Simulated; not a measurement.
# The magnesium atom (singlet): density functionals in def2-QZVPP, part 2 of 2

Gaussian basis; def2-QZVPP, all electrons in the functionals, frozen cores in the correlation of double hybrids and RPA.

## 11. r2SCAN0 (restricted)

File in.yaml:

```yaml
crystal:
  periodic: [false, false, false]
  atoms:
    - {symbol: Mg, position_ang: [0.000000, 0.000000, 0.000000]}
basis:
  gaussian: {orbitals: "def2-QZVPP.json"}
hamiltonian: {xc: {name: r2SCAN0}}
```

Launch:

```console
> dft run in.yaml --threads 1 --pin off --events-out ev --progress --plain --max-ram 2611MiB
```

What it wrote, cut to the lines that bear on the results:

```text
Functional definition: r2SCAN0
  name "r2SCAN0"
  cite "Bursch, Neugebauer, Ehlert & Grimme, J. Chem. Phys. 156, 134105 (2022) doi:10.1063/5.0086040"
  cite "Furness, Kaplan, Ning, Perdew & Sun, J. Phys. Chem. Lett. 11, 8208 (2020) doi:10.1021/acs.jpclett.0c02405"
  cite "Furness, Kaplan, Ning, Perdew & Sun, J. Phys. Chem. Lett. 11, 9248 (2020) doi:10.1021/acs.jpclett.0c03077"
  parent r2scan
[...]
372 factors; their error is unknown
[...]
mean field -5443.30256459 eV, -200.0376796458 hartree, gradient 1.9e-5 eV, S^2 0.000000; 0 other end points of the search recorded, 0 dependent functions left out
reference -5443.30257291 eV, -200.0376799514 hartree; 6, 6 occupied and 57, 57 virtual orbitals, 372 factors
Total energy: -5443.30257291 eV, -200.0376799514 hartree
```

Wall time 0.91 s (1 thread of Intel Xeon, shared host).

## 12. BHLYP (restricted)

in.yaml, as its differences from that of step 11:

```diff
@@ -6,2 +6,2 @@
   gaussian: {orbitals: "def2-QZVPP.json"}
-hamiltonian: {xc: {name: r2SCAN0}}
+hamiltonian: {xc: {name: BHLYP}}
```

The command is unchanged.

What it wrote:

```text
Functional definition: BHLYP
  name "BHLYP"
  cite "Becke, J. Chem. Phys. 98, 1372 (1993) doi:10.1063/1.464304"
  cite "Becke, Phys. Rev. A 38, 3098 (1988) doi:10.1103/PhysRevA.38.3098"
  cite "Lee, Yang & Parr, Phys. Rev. B 37, 785 (1988) doi:10.1103/PhysRevB.37.785"
  parameter a = 0.5
  exchange = (1 - a)*b88_x + a*exact_x
  correlation = lyp_c
403 factors; their error is unknown
mean field evaluation 1: about -5444.3369 eV, gradient 9.8e-1 eV
mean field evaluation 2: about -5444.3376 eV, gradient 3.3e-1 eV
mean field evaluation 4: about -5444.4314 eV, gradient 3.2e-1 eV
mean field evaluation 8: about -5444.4314 eV, gradient 1.3e-5 eV
mean field -5444.43138036 eV, -200.0791628601 hartree, gradient 1.3e-5 eV, S^2 0.000000; 0 other end points of the search recorded, 0 dependent functions left out
reference -5444.43148216 eV, -200.0791666012 hartree; 6, 6 occupied and 57, 57 virtual orbitals, 403 factors
Total energy: -5444.43148216 eV, -200.0791666012 hartree
```

It took 0.74 s on 1 thread of Intel Xeon, shared host.

## 13. CAM-B3LYP (restricted)

in.yaml, as its differences from that of step 12:

```diff
@@ -6,2 +6,2 @@
   gaussian: {orbitals: "def2-QZVPP.json"}
-hamiltonian: {xc: {name: BHLYP}}
+hamiltonian: {xc: {name: CAM-B3LYP}}
```

The command is unchanged.

What it wrote, cut to the lines that bear on the results:

```text
Functional definition: CAM-B3LYP
  name "CAM-B3LYP"
  cite "Yanai, Tew & Handy, Chem. Phys. Lett. 393, 51 (2004) doi:10.1016/j.cplett.2004.06.011"
  cite "Iikura, Tsuneda, Yanai & Hirao, J. Chem. Phys. 115, 3540 (2001) doi:10.1063/1.1383587"
  cite "Becke, Phys. Rev. A 38, 3098 (1988) doi:10.1103/PhysRevA.38.3098"
  cite "Lee, Yang & Parr, Phys. Rev. B 37, 785 (1988) doi:10.1103/PhysRevB.37.785"
  cite "Vosko, Wilk & Nusair, Can. J. Phys. 58, 1200 (1980) doi:10.1139/p80-159"
[...]
  # Exact exchange under (alpha + beta erf(omega r))/r, Becke's under what is left of 1/r.
[...]
372 factors; their error is unknown
104 factors; integrals over basis functions are off by at most 5.6e-5 eV
[...]
mean field -5444.36892120 eV, -200.0768675283 hartree, gradient 4.9e-5 eV, S^2 0.000000; 0 other end points of the search recorded, 0 dependent functions left out
reference -5444.36899510 eV, -200.0768702441 hartree; 6, 6 occupied and 57, 57 virtual orbitals, 372 factors
Total energy: -5444.36899510 eV, -200.0768702441 hartree
```

Run time: 0.69 s. Hardware: 1 thread of Intel Xeon, shared host.

## 14. wB97X-V (restricted)

in.yaml, as its differences from that of step 13:

```diff
@@ -6,2 +6,2 @@
   gaussian: {orbitals: "def2-QZVPP.json"}
-hamiltonian: {xc: {name: CAM-B3LYP}}
+hamiltonian: {xc: {name: wB97X-V}}
```

Launched as before.

What it wrote, cut to the lines that bear on the results:

```text
Functional definition: wB97X-V
  name "wB97X-V"
  cite "Mardirossian & Head-Gordon, Phys. Chem. Chem. Phys. 16, 9904 (2014) doi:10.1039/C3CP54374A"
  cite "Becke, J. Chem. Phys. 107, 8554 (1997) doi:10.1063/1.475007"
  cite "Vydrov & Van Voorhis, J. Chem. Phys. 133, 244103 (2010) doi:10.1063/1.3521275"
[...]
      + integral(e_c_pw_opposite_spin*poly(b97_u_opposite, cos0, cos1)) + vv10(b, c)
372 factors; their error is unknown
97 factors; integrals over basis functions are off by at most 1.0e-4 eV
[...]
mean field -5443.25315025 eV, -200.0358637022 hartree, gradient 1.6e-5 eV, S^2 0.000000; 0 other end points of the search recorded, 0 dependent functions left out
reference -5443.25314882 eV, -200.0358636497 hartree; 6, 6 occupied and 57, 57 virtual orbitals, 372 factors
Total energy: -5443.25314882 eV, -200.0358636497 hartree
```

Wall time 1.6 s (1 thread of Intel Xeon, shared host).

## 15. wB97M-V (restricted)

in.yaml, as its differences from that of step 14:

```diff
@@ -6,2 +6,3 @@
   gaussian: {orbitals: "def2-QZVPP.json"}
-hamiltonian: {xc: {name: wB97X-V}}
+hamiltonian: {xc: {name: wB97M-V}}
+output: {orbitals: {seedname: orbitals}}
```

The command is unchanged.

What it wrote, cut to the lines that bear on the results:

```text
Functional definition: wB97M-V
  name "wB97M-V"
  cite "Mardirossian & Head-Gordon, J. Chem. Phys. 144, 214110 (2016) doi:10.1063/1.4952647"
  cite "Becke, J. Chem. Phys. 107, 8554 (1997) doi:10.1063/1.475007"
  cite "Vydrov & Van Voorhis, J. Chem. Phys. 133, 244103 (2010) doi:10.1063/1.3521275"
  # Of w^i u^j: cxij and so on, Table III.
[...]
  gx(w, u) = 1 - cx + cx01*u + cx10*w
  gss(w, u) = css00 + css04*u^4 + css10*w + css20*w^2 + css43*w^4*u^3
  gos(w, u) = cos00 + cos10*w + (cos20 + cos21*u)*w^2 + (cos60 + cos61*u)*w^6
[...]
      + integral(e_c_pw_mod_opposite_spin*gos(b97_w_opposite, b97_u_opposite)) + vv10(b, c)
372 factors; their error is unknown
97 factors; integrals over basis functions are off by at most 1.0e-4 eV
[...]
mean field -5444.10514853 eV, -200.0671740615 hartree, gradient 4.2e-5 eV, S^2 0.000000; 0 other end points of the search recorded, 0 dependent functions left out
reference -5444.10518418 eV, -200.0671753717 hartree; 6, 6 occupied and 57, 57 virtual orbitals, 372 factors
Total energy: -5444.10518418 eV, -200.0671753717 hartree
```

Wall time 1.5 s (1 thread of Intel Xeon, shared host).

## 16. HSE06 (restricted)

File in.yaml:

```yaml
crystal:
  periodic: [false, false, false]
  atoms:
    - {symbol: Mg, position_ang: [0.000000, 0.000000, 0.000000]}
basis:
  gaussian: {orbitals: "def2-QZVPP.json"}
hamiltonian: {xc: {name: HSE06}}
```

Launched as before.

What it wrote, cut to the lines that bear on the results:

```text
Functional definition: HSE06
  name "HSE06"
  cite "Heyd, Scuseria & Ernzerhof, J. Chem. Phys. 118, 8207 (2003) doi:10.1063/1.1564060"
  cite "Krukau, Vydrov, Izmaylov & Scuseria, J. Chem. Phys. 125, 224106 (2006) doi:10.1063/1.2404663"
  cite "Heyd & Scuseria, J. Chem. Phys. 120, 7274 (2004) doi:10.1063/1.1668634"
  cite "Ernzerhof & Perdew, J. Chem. Phys. 109, 3313 (1998) doi:10.1063/1.476928"
  cite "Perdew, Burke & Ernzerhof, Phys. Rev. Lett. 77, 3865 (1996) doi:10.1103/PhysRevLett.77.3865"
  parent pbe
[...]
  # The whole range is PBE's own exchange, as in plane waves. The composition of these papers is wPBEh.
[...]
372 factors; their error is unknown
29 factors; integrals over basis functions are off by at most 8.8e-5 eV
[...]
mean field -5441.27757828 eV, -199.9632627713 hartree, gradient 2.7e-5 eV, S^2 0.000000; 0 other end points of the search recorded, 0 dependent functions left out
reference -5441.27760740 eV, -199.9632638416 hartree; 6, 6 occupied and 57, 57 virtual orbitals, 372 factors
Total energy: -5441.27760740 eV, -199.9632638416 hartree
```

Wall time 0.67 s (1 thread of Intel Xeon, shared host).

## 17. B2PLYP (restricted)

in.yaml, as its differences from that of step 16:

```diff
@@ -6,2 +6,3 @@
   gaussian: {orbitals: "def2-QZVPP.json"}
-hamiltonian: {xc: {name: HSE06}}
+hamiltonian: {xc: {name: B2PLYP}}
+correlation: {electrons: outside_noble_gas}
```

The command is unchanged.

What it wrote, cut to the lines that bear on the results:

```text
Functional definition: B2PLYP
  name "B2PLYP"
  cite "Grimme, J. Chem. Phys. 124, 034108 (2006) doi:10.1063/1.2148954"
  cite "Becke, Phys. Rev. A 38, 3098 (1988) doi:10.1103/PhysRevA.38.3098"
  cite "Lee, Yang & Parr, Phys. Rev. B 37, 785 (1988) doi:10.1103/PhysRevB.37.785"
[...]
416 factors; integrals over basis functions are off by at most 9.9e-5 eV
[...]
mean field -5441.03879879 eV, -199.9544877869 hartree, gradient 2.9e-6 eV, S^2 0.000000; 0 other end points of the search recorded, 0 dependent functions left out
5 core orbitals not correlated: weight in the atoms' cores, before any rotation towards them, 1.000 or more for the frozen orbitals, at most 0.000 for the correlated occupied ones
reference -5441.03889345 eV, -199.9544912657 hartree; 1, 1 occupied and 57, 57 virtual orbitals, 416 factors
second order -0.85997709 eV of doubles, -0.00000000 eV of singles
Total energy: -5441.27108727 eV, -199.9630242310 hartree
```

It took 0.94 s on 1 thread of Intel Xeon, shared host.

## 18. PBE-QIDH (restricted)

in.yaml, as its differences from that of step 17:

```diff
@@ -6,3 +6,3 @@
   gaussian: {orbitals: "def2-QZVPP.json"}
-hamiltonian: {xc: {name: B2PLYP}}
+hamiltonian: {xc: {name: PBE-QIDH}}
 correlation: {electrons: outside_noble_gas}
```

Launched as before.

What it wrote, cut to the lines that bear on the results:

```text
Functional definition: PBE-QIDH
  name "PBE-QIDH"
  cite "Brémond, Sancho-García, Pérez-Jiménez & Adamo, J. Chem. Phys. 141, 031101 (2014) doi:10.1063/1.4890314"
  cite "Perdew, Burke & Ernzerhof, Phys. Rev. Lett. 77, 3865 (1996) doi:10.1103/PhysRevLett.77.3865"
[...]
416 factors; integrals over basis functions are off by at most 9.9e-5 eV
[...]
mean field -5438.59219298 eV, -199.8645766817 hartree, gradient 2.2e-6 eV, S^2 0.000000; 0 other end points of the search recorded, 0 dependent functions left out
5 core orbitals not correlated: weight in the atoms' cores, before any rotation towards them, 1.000 or more for the frozen orbitals, at most 0.000 for the correlated occupied ones
reference -5438.59220190 eV, -199.8645770095 hartree; 1, 1 occupied and 57, 57 virtual orbitals, 416 factors
second order -0.77408907 eV of doubles, -0.00000000 eV of singles
Total energy: -5438.85023158 eV, -199.8740594256 hartree
```

Run time: 0.81 s. Hardware: 1 thread of Intel Xeon, shared host.

## 19. Side by side

```
functional  energy (eV)   ⟨S²⟩    time
     SPW92   -5418.5944  0.000  0.37 s
       PBE   -5440.9532  0.000  0.53 s
      BLYP   -5444.6464  0.000  0.56 s
    revPBE   -5443.1547  0.000  0.47 s
    r2SCAN   -5443.4161  0.000  0.95 s
    B97M-V   -5443.0672  0.000   1.3 s
      PBE0   -5441.4256  0.000  0.87 s
     B3LYP   -5444.9958  0.000  0.67 s
   r2SCANh   -5443.3695  0.000  0.98 s
   r2SCAN0   -5443.3026  0.000  0.91 s
     BHLYP   -5444.4315  0.000  0.74 s
 CAM-B3LYP   -5444.3690  0.000  0.69 s
   wB97X-V   -5443.2531  0.000   1.6 s
   wB97M-V   -5444.1052  0.000   1.5 s
     HSE06   -5441.2776  0.000  0.67 s
    B2PLYP   -5441.2711  0.000  0.94 s
  PBE-QIDH   -5438.8502  0.000  0.81 s
```

Orbital levels of the runs that wrote orbitals: PBE HOMO -4.70, LUMO -1.33 eV; PBE0 HOMO -5.43, LUMO -0.80 eV; wB97M-V HOMO -7.15, LUMO 0.46 eV.

## 20. Outcome

This closing draws on all 2 parts.

| quantity | value |
| --- | --- |
| spread of total energies | 26.4 eV |
| quickest, slowest | SPW92 0.37 s, wB97X-V 1.6 s |

What this shows: Total energies of different functionals can't be ranked; only differences within one functional count. These atomic energies are the zero for atomisation energies at the same level.
